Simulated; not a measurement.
Rock-salt RbI was calculated with HSE06-D3(BJ) (plane waves, PAW).

Numerical settings: plane-wave cutoff 460 eV, 6×6×6 k mesh, Fermi–Dirac smearing 0.01 eV, scalar-relativistic PAW data made under PBE.

A third-order Birch–Murnaghan fit to the energies gives V0 = 46.839 Å³/atom, B0 = 13.2 GPa, B′ = 5.1.

```
V (Å³/atom)  P (GPa)
-----------  -------
44.502             ?
45.673         0.355
46.467         0.108
48.015        -0.307
48.748             ?
```

Estimate the withheld pressures from this fit; the answers are the runs' own values.


- 44.502, P (GPa): 0.769
- 48.748, P (GPa): -0.477

The formula P = (3/2) B0 (x^(7/3) − x^(5/3)) [1 + (3/4)(B′ − 4)(x^(2/3) − 1)] with x = V0/V meets the computed pressures within 0.01 GPa when these rounded values are put in.

Measured, for comparison: bulk modulus 13.1 GPa (4 K, zero-point motion not removed; as tabulated in Doll and Stoll (1998), arXiv:cond-mat/9801031); equilibrium volume per atom 47.89 Å³/atom (low temperature, zero-point motion not removed; as tabulated in Doll and Stoll (1998), arXiv:cond-mat/9801031). Computed (rounded) less measured: bulk modulus +0.8 %, equilibrium volume per atom -2.2 %.

Spin–orbit coupling is not included.

Computed values are for the static lattice.

The program is a quantum-chemistry and plane-wave code.
